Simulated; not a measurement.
With the unnamed program at the r²SCAN level (PAW), Ru in the hcp (Mg type) structure (P6_3/mmc) relaxes to a = 2.705 Å, c = 4.266 Å. Ru has 12 nearest neighbours from 2.64 Å (anticuboctahedral).

Electronic character: metallic (no gap). Gap from r²SCAN with spin–orbit coupling: none (metallic).

An equation-of-state fit gives a bulk modulus of 338 GPa. The relaxed-ion elastic constants in GPa are C11 = 609, C12 = 199, C13 = 186, C33 = 689, C44 = 197. The elastic constants imply a Debye temperature near 568 K. The highest mode at Γ lies at 256 cm⁻¹.

Measured, for comparison: V (Å³/atom) 13.45 [static lattice; 0 K; as given in K. Lejaeghere, V. Van Speybroeck, G. Van Oost et al., Critical reviews in solid state and materials sciences (2013), arXiv:1204.2733] against 13.51; B₀ (GPa) 318 [static lattice; 0 K; as given in Vázquez-Parga, Fernández-Martínez, Viñes, J. Chem. Theory Comput. (2023), doi:10.1021/acs.jctc.3c00612] against 338; C11 (GPa) 563 [temperature not stated; as given in Michael J. Mehl, Dimitrios A. Papaconstantopoulos, Physical review. B, Condensed matter (1996), arXiv:mtrl-th/9602003] against 609. The calculation is for a static lattice.

The r²SCAN relaxation kept the symmetry of its start; of distortions, only those at the zone centre were tested. No spin polarisation was allowed. As this level gives no gap, shear constants depend on the k-mesh and smearing (Fermi–Dirac, 0.1 eV here). As this level gives no gap, phonon frequencies hold no LO–TO term and depend on the k-mesh and smearing (Fermi–Dirac, 0.1 eV here). Axis ratios of metals converge slowly with the k-mesh, so a and c are less sure than the volume. Spin–orbit coupling is left out wherever it is not named.

Potentials: the earlier of the program's two PAW sets. The files were generated under PBE; for other functionals the program regenerates the frozen cores, and for LDA and PBEsol the local potential too.
